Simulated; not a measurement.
## BAs: computed property card

BAs:
```yaml
crystal:
  lattice:
    - [0.00000, 2.36615, 2.36615]
    - [2.36615, 0.00000, 2.36615]
    - [2.36615, 2.36615, 0.00000]
  atoms:
    - { symbol: As, position: [0.75000, 0.75000, 0.75000] }
    - { symbol: B, position: [0.00000, 0.00000, 0.00000] }
```

Space group F-43m (No. 216), zinc blende; conventional cell a = 4.732 Å, b = 4.732 Å, c = 4.732 Å, α = 90.00°, β = 90.00°, γ = 90.00°.

Method: plane-wave PAW LDA. Structure relaxed to zero pressure with the same functional. Other levels are named where they apply.

### Cell and energy

```
Item                                                            Value
-----------------------------------------------------  --------------
Volume per atom                                              13.25 Å³
Density                                                    5.37 g/cm³
Formation energy from the elements (no fitted shifts)  -0.041 eV/atom
```

### Electronic structure

```
Quantity                                                                                              Result
--------------------------------------------  --------------------------------------------------------------
Band gap                                                                                  1.10 eV (indirect)
Valence-band maximum                                                                                    at Γ
Conduction-band minimum                       on the Γ–X line, 80 % of the way from Γ (6 equivalent valleys)
Smallest direct gap on the standard path                                                             3.29 eV
Electron effective mass                                                0.21, 0.21, 1.1 mₑ (principal values)
Hole effective mass, band 1 of 3 at the edge        0.24 along [100], 1.9 along [110], 0.55 along [111] (mₑ)
Hole effective mass, band 2 of 3 at the edge       0.23 along [100], 0.23 along [110], 0.55 along [111] (mₑ)
Hole effective mass, band 3 of 3 at the edge       0.23 along [100], 0.12 along [110], 0.11 along [111] (mₑ)
```

### Mechanics

```
Property                                                                                      Value
-----------------------------------------------------------  --------------------------------------
Bulk modulus (Birch–Murnaghan fit)                                                        1470 kbar
Pressure derivative B′                                                                          4.1
Elastic constants (relaxed ions, GPa)                              C11 = 290, C12 = 75.8, C44 = 156
Mechanical stability                                         stable (all eigenvalues of C positive)
Hill bulk and shear moduli                                                          147 and 134 GPa
Young's modulus                                                                             309 GPa
Poisson's ratio                                                                                0.15
Debye temperature from the elastic constants                                                  691 K
Piezoelectric stress constants (proper, relaxed ions, C/m²)                  e14 = e25 = e36 = 0.15
```

### Dielectric response

```
Item                                                                    Value
--------------------------------------------------------  -------------------
Electronic dielectric constant ε∞ (DFPT)                                 9.66
Static dielectric constant ε0 (ions relaxed, cell fixed)                 9.78
Born charges (a third of the trace)                       As +0.54, B -0.54 e
Largest static χ(2) component                                         32 pm/V
```

### Phonons

```
Property                                                                   Value
--------------------------------------------------  ----------------------------
Highest zone-centre frequency (without LO–TO term)                      86.8 meV
Zone-centre stability                                     no imaginary mode at Γ
Dynamical stability on the path                     stable (no imaginary branch)
Zero-point energy                                                  82.4 meV/atom
Vibrational entropy at 300 K                             15.6 J/(K·mol of atoms)
```

Measured values beside these (the calculation is for a static lattice, so differences also hold thermal and zero-point effects unless the basis says static lattice):

```tsv
quantity	measured	LDA	basis and source
gap (eV)	1.82	1.10 (no spin–orbit coupling)	indirect, absorption edge; room temperature; sources disagree; as given in Joon Sang Kang, Man Li, Huan Wu et al., Applied Physics Letters (2019), arXiv:1911.11281
a (Å)	4.777	4.732	room temperature; as given in M J Lucero, T M Henderson, G E Scuseria, Journal of Physics Condensed Matter (2012), arXiv:1111.4515
B₀ (GPa)	142	147	temperature not stated; as given in PMC11618452 (zinc blende boron arsenide), quoting Tian et al.
C11 (GPa)	285	290	room temperature; as given in Joon Sang Kang, Man Li, Huan Wu et al., Applied Physics Letters (2019), arXiv:1911.11281
C12 (GPa)	79.5	75.8	room temperature; as given in Joon Sang Kang, Man Li, Huan Wu et al., Applied Physics Letters (2019), arXiv:1911.11281
C44 (GPa)	149	156	room temperature; sources disagree; as given in Joon Sang Kang, Man Li, Huan Wu et al., Applied Physics Letters (2019), arXiv:1911.11281
```

The cell was relaxed with LDA under the symmetry of its start. Signs of piezoelectric constants follow the polarity of the cell as given. The references are the lowest solids computed at this level, not always the standard phases. Scalar-relativistic: spin–orbit coupling is off unless named, which matters more the heavier the elements.

Potentials: the later of the program's two PAW sets.
